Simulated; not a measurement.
# NaO+ (triplet): the correlation ladder at distance O1–Na2 = 4.001 Å, cc-pVDZ, part 2 of 2

Gaussian basis; cc-pVDZ, core rule «outside noble gas», up to 6 orbitals frozen. Earlier steps stand in the parts before.

### 8 CCSDT(Q) on UHF

Contents of in.yaml:

```yaml
crystal:
  periodic: [false, false, false]
  atoms:
    - {symbol: O, position_ang: [0.000000, 0.000000, 0.000000]}
    - {symbol: Na, position_ang: [0.000000, 0.000000, 4.001000]}
basis:
  gaussian: {orbitals: cc-pVDZ}
total_charge: 1
magnetization: {spin_polarized: true, initial_magnetization: 2}
correlation: {method: ccsdt_q, electrons: outside_noble_gas}
```

Command:

```bash
dft run in.yaml --threads 1 --pin off --events-out ev --progress --plain --max-ram 2393MiB
```

What it wrote, shortened:

```text
Functional definition: HF
  name "HF"
  cite "Fock, Z. Phys. 61, 126 (1930) doi:10.1007/BF01340294"
  parent pbe
[...]
512 factors; integrals over basis functions are off by at most 8.5e-8 eV
[...]
mean field -6434.61700590 eV, -236.4678134268 hartree, gradient 1.2e-6 eV, S^2 2.005767; 7 other end points of the search recorded, 0 dependent functions left out
determinant -6434.61700590 eV, -236.4678134268 hartree, with singles and doubles -6437.80676576 eV, -236.5850349396 hartree
determinant -6434.49798076 eV, -236.4634393334 hartree, with singles and doubles -6437.67721081 eV, -236.5802738828 hartree
determinant -6434.61700590 eV, -236.4678134268 hartree, with singles and doubles -6437.82691439 eV, -236.5857753882 hartree
determinant -6434.49798076 eV, -236.4634393334 hartree, with singles and doubles -6437.69516060 eV, -236.5809335257 hartree
6 core orbitals not correlated: weight in the atoms' cores, before any rotation towards them, 1.000 or more for the frozen orbitals, at most 0.000 for the correlated occupied ones
reference -6434.61700590 eV, -236.4678134268 hartree; 4, 2 occupied and 22, 24 virtual orbitals, 512 factors
second order -2.79515269 eV of doubles, -0.00000000 eV of singles
cycle   1  -3.12566612 eV  change   -3.3e-1 eV  update   2.7e-2
[...]
cycle  21  -3.23630938 eV  change    1.6e-8 eV  update   6.0e-7
perturbative correction -0.00187714 eV, -0.0000689835 hartree
Total energy: -6437.85519241 eV, -236.5868145862 hartree
```

Run time: 3.3 s. Hardware: 1 thread of Intel Xeon at 2.60GHz, shared host.

From the report: ⟨S²⟩ of the determinant 2.006 (pure triplet: 2.00); correlation -3.2382 eV; T1 0.006; largest double amplitude 0.05.

### 9 CASSCF and MRCISD+Q, 4 electrons in 4 orbitals

Contents of in.yaml:

```yaml
crystal:
  periodic: [false, false, false]
  atoms:
    - {symbol: O, position_ang: [0.000000, 0.000000, 0.000000]}
    - {symbol: Na, position_ang: [0.000000, 0.000000, 4.001000]}
basis:
  gaussian: {orbitals: cc-pVDZ}
total_charge: 1
magnetization: {spin_polarized: false, initial_magnetization: 2}
correlation: {method: fic_mrcisd_q, electrons: outside_noble_gas, active_space: {window: {electrons: 4, orbitals: 4}}}
```

The command is unchanged.

What it wrote, shortened:

```text
Functional definition: HF
  name "HF"
  cite "Fock, Z. Phys. 61, 126 (1930) doi:10.1007/BF01340294"
  parent pbe
[...]
294 factors; integrals over basis functions are off by at most 8.6e-4 eV
[...]
mean field -6434.48283036 eV, -236.4628825667 hartree, gradient 7.3e-7 eV, S^2 2.000000; 7 other end points of the search recorded, 0 dependent functions left out
reference -6434.48283036 eV, -236.4628825667 hartree; 10, 8 occupied and 22, 24 virtual orbitals, 294 factors
state -6434.82896296 eV, -236.4756027049 hartree
contracted CI cycle   1: correlation 0.00000000 eV, 0.0000000000 hartree, residual 1.90e1 eV
contracted CI cycle   2: correlation -2.89443483 eV, -0.1063685181 hartree, residual 2.50e0 eV
contracted CI cycle   3: correlation -2.95413708 eV, -0.1085625353 hartree, residual 4.53e-1 eV
contracted CI cycle   4: correlation -2.95648123 eV, -0.1086486814 hartree, residual 1.24e-1 eV
contracted CI cycle   5: correlation -2.95672461 eV, -0.1086576254 hartree, residual 4.93e-2 eV
contracted CI cycle   6: correlation -2.95676379 eV, -0.1086590651 hartree, residual 1.87e-2 eV
contracted CI cycle   7: correlation -2.95676884 eV, -0.1086592507 hartree, residual 6.36e-3 eV
contracted CI cycle   8: correlation -2.95676938 eV, -0.1086592705 hartree, residual 2.04e-3 eV
contracted CI cycle   9: correlation -2.95676944 eV, -0.1086592727 hartree, residual 6.88e-4 eV
state -6434.82896296 eV, -236.4756027049 hartree; corrected -6437.86576675 eV, -236.5872031861 hartree
Total energy: -6437.86576675 eV, -236.5872031861 hartree
```

It took 0.94 s on 1 thread of Intel Xeon at 2.60GHz, shared host.

From the report: 10 determinants; active occupations 1.99, 1.00, 1.00, 0.01.

### 10 CASSCF and NEVPT2, 4 electrons in 4 orbitals

Changes to in.yaml since step 9:

```diff
@@ -9,2 +9,2 @@
 magnetization: {spin_polarized: false, initial_magnetization: 2}
-correlation: {method: fic_mrcisd_q, electrons: outside_noble_gas, active_space: {window: {electrons: 4, orbitals: 4}}}
+correlation: {method: sc_nevpt2, electrons: outside_noble_gas, active_space: {window: {electrons: 4, orbitals: 4}}}
```

Same command.

What it wrote:

```text
Functional definition: HF
  name "HF"
  cite "Fock, Z. Phys. 61, 126 (1930) doi:10.1007/BF01340294"
  parent pbe
  exchange = exact_x
  correlation = 0
294 factors; integrals over basis functions are off by at most 8.6e-4 eV
mean field evaluation 1: about -6433.2776 eV, gradient 2.4e1 eV
mean field evaluation 2: about -6433.2781 eV, gradient 2.4e1 eV
mean field evaluation 4: about -6434.4722 eV, gradient 1.3e0 eV
mean field evaluation 8: about -6434.4828 eV, gradient 2.1e-4 eV
mean field evaluation 16: about -6434.3701 eV, gradient 4.4e-5 eV
mean field evaluation 32: about -6434.4468 eV, gradient 2.2e-1 eV
mean field -6434.48283036 eV, -236.4628825667 hartree, gradient 7.3e-7 eV, S^2 2.000000; 7 other end points of the search recorded, 0 dependent functions left out
reference -6434.48283036 eV, -236.4628825667 hartree; 10, 8 occupied and 22, 24 virtual orbitals, 294 factors
state -6434.82896296 eV, -236.4756027049 hartree
state -6434.82896296 eV, -236.4756027049 hartree; corrected -6437.47443308 eV, -236.5728219387 hartree
Total energy: -6437.47443308 eV, -236.5728219387 hartree
```

Wall time 0.66 s (1 thread of Intel Xeon at 2.60GHz, shared host).

From the report: 10 determinants; active occupations 1.99, 1.00, 1.00, 0.01.

### 11 Full CI

Changes to in.yaml since step 10:

```diff
@@ -9,2 +9,2 @@
 magnetization: {spin_polarized: false, initial_magnetization: 2}
-correlation: {method: sc_nevpt2, electrons: outside_noble_gas, active_space: {window: {electrons: 4, orbitals: 4}}}
+correlation: {method: fci, electrons: outside_noble_gas}
```

Same command.

What it wrote, shortened:

```text
Functional definition: HF
  name "HF"
  cite "Fock, Z. Phys. 61, 126 (1930) doi:10.1007/BF01340294"
  parent pbe
[...]
512 factors; integrals over basis functions are off by at most 8.5e-8 eV
[...]
mean field -6434.48282978 eV, -236.4628825453 hartree, gradient 6.4e-6 eV, S^2 2.000000; 9 other end points of the search recorded, 0 dependent functions left out
[...]
determinant -6434.48282978 eV, -236.4628825453 hartree, with singles and doubles -6437.80210384 eV, -236.5848636170 hartree
determinant -6434.37010932 eV, -236.4587401450 hartree, with singles and doubles -6437.67463495 eV, -236.5801792219 hartree
determinant -6434.48282978 eV, -236.4628825453 hartree, with singles and doubles -6437.82397260 eV, -236.5856672792 hartree
determinant -6434.37010932 eV, -236.4587401450 hartree, with singles and doubles -6437.69225859 eV, -236.5808268787 hartree
6 core orbitals not correlated: weight in the atoms' cores, before any rotation towards them, 1.000 or more for the frozen orbitals, at most 0.000 for the correlated occupied ones
reference -6434.48282978 eV, -236.4628825453 hartree; 4, 2 occupied and 22, 24 virtual orbitals, 512 factors
state -6437.85335944 eV, -236.5867472257 hartree
Total energy: -6437.85335944 eV, -236.5867472257 hartree
```

Wall time 10 s (1 thread of Intel Xeon at 2.60GHz, shared host); peak memory 0.26 GiB.

From the report: 1,689,344 determinants, symmetry A2.

### 12 Natural occupations

Natural occupations of the FCI state about the gap (report; correlated orbitals 1 to 10): 1.981, 1.974, 0.995, 0.995, 0.017, 0.009, 0.006, 0.006, 0.004, 0.004. The count of effectively unpaired electrons, Σ n²(2 − n)², is 2.01; a single determinant of this spin has 2.

### 13 The ladder

The yardstick is full CI for this spin, exact in this basis with these frozen cores. Rows without a time are mean-field rows or come out of runs for another level: lower rungs of the coupled-cluster runs, CASSCF and MRCISD of the multireference runs, or the Hartree-Fock search.

Differences are taken before rounding.

```csv
method,energy from the lowest ROHF (kcal/mol),from FCI (kcal/mol),time
ROHF,0.00,+77.73,
UHF,-3.09,+74.63,
RMP2,-67.45,+10.28,
UMP2,-67.55,+10.17,
CISD,-75.88,+1.84,0.78 s
RCCSD,-77.06,+0.66,
UCCSD,-77.12,+0.61,
RCCSD(T),-77.60,+0.12,0.99 s
UCCSD(T),-77.64,+0.09,0.94 s
BCCD(T),-77.60,+0.12,1.1 s
RCCSDT,-77.69,+0.03,
UCCSDT,-77.73,0.00,
RCCSDT(Q),-77.73,-0.01,3.8 s
UCCSDT(Q),-77.77,-0.04,3.3 s
CASSCF pair,-7.98,+69.74,
NEVPT2 pair,-68.99,+8.74,0.66 s
MRCISD pair,-76.17,+1.56,
MRCISD+Q pair,-78.01,-0.29,0.94 s
FCI,-77.73,0,10 s
```

Among the levels timed on like hardware and quicker than the yardstick, those that no quicker one beats, quickest first: NEVPT2 pair (0.66 s, +8.74 kcal/mol); CISD (0.78 s, +1.84 kcal/mol); UCCSD(T) (0.94 s, +0.09 kcal/mol); UCCSDT(Q) (3.3 s, -0.04 kcal/mol); RCCSDT(Q) (3.8 s, -0.01 kcal/mol). Runs this short are mostly start-up, so their order is noise.

### 14 Results

The summary covers parts 1 to 2.

```
                         quantity                                                                                           value
          FCI from the ROHF energy                                                                                      -3.3705 eV
                    RMP2 from FCI                                                                                 +10.28 kcal/mol
                    UMP2 from FCI                                                                                 +10.17 kcal/mol
                   RCCSD from FCI                                                                                  +0.66 kcal/mol
                RCCSD(T) from FCI                                                                                  +0.12 kcal/mol
                UCCSD(T) from FCI                                                                                  +0.09 kcal/mol
               RCCSDT(Q) from FCI                                                                                  -0.01 kcal/mol
               UCCSDT(Q) from FCI                                                                                  -0.04 kcal/mol
             NEVPT2 pair from FCI                                                                                  +8.74 kcal/mol
           MRCISD+Q pair from FCI                                                                                  -0.29 kcal/mol
levels within 1 kcal/mol (43 meV)  RCCSD, UCCSD, RCCSD(T), UCCSD(T), BCCD(T), RCCSDT, UCCSDT, RCCSDT(Q), UCCSDT(Q), MRCISD+Q pair
                    T1 diagnostic                                                                                           0.014
   effectively unpaired electrons                                                                                            2.01
```

**Reading.** RCCSD(T) misses by +0.12 kcal/mol, 0.2 % of the correlation energy. MRCISD+Q pair falls below full CI: the +Q correction isn't variational, and the cores differ from full CI's. One determinant dominates. Of the multireference levels listed MRCISD+Q pair comes nearest in total energy (-0.29 kcal/mol), which doesn't show that its space is the better one. These misses are within one basis, not against nature; the frozen cores of restricted and unrestricted runs differ, which can shift their rows.

Levels on UHF freeze UHF's core orbitals, full CI those of ROHF, so the U rows can settle a little off it for that reason alone.

With open shells the CI space here admits some higher excitations, so it is larger than plain CISD.
